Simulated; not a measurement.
According to DFT-r²SCAN with PAW potentials, YN in the rock salt structure (Fm-3m) relaxes to a = 4.896 Å. Y has 6 nearest neighbours from 2.45 Å (octahedral); N has 6 nearest neighbours from 2.45 Å (octahedral). Its formation energy from the elements is -190 kJ/mol of atoms, with no fitted shifts.

The Kohn–Sham gap is 0.58 eV (indirect). The valence maximum lies at Γ and the conduction minimum at X (3 equivalent valleys). The screened hybrid HSE06 puts the gap at 1.09 eV. Gap from r²SCAN with spin–orbit coupling: 0.56 eV. Electrons at the band edge weigh 0.15, 0.15, 1.3 mₑ (principal values).

An equation-of-state fit gives a bulk modulus of 1690 kbar. Bader charges are Y +1.97, N -1.97 e.

Measured, for comparison: a (Å) 4.877 [temperature not stated; as given in G. Soto, M.G. Moreno-Armenta, A. Reyes-Serrato, Computational Materials Science (2007), arXiv:cond-mat/0703568] against 4.896; ΔH_f (eV/atom) -1.55 [room temperature; 298 K; as given in Rico Friedrich, Stefano Curtarolo, The Journal of Chemical Physics (2024), arXiv:2310.18187] against -1.97. The calculation is for a static lattice.

Symmetry was held in the r²SCAN relaxation. The run is not spin-polarised. The references are the lowest solids computed at this level, not always the standard phases (solids in place of the gases). Scalar-relativistic: spin–orbit coupling is off unless named, which matters more the heavier the elements.

Potentials: the earlier of the program's two PAW sets. The files were generated under PBE; for other functionals the program regenerates the frozen cores, and for LDA and PBEsol the local potential too.
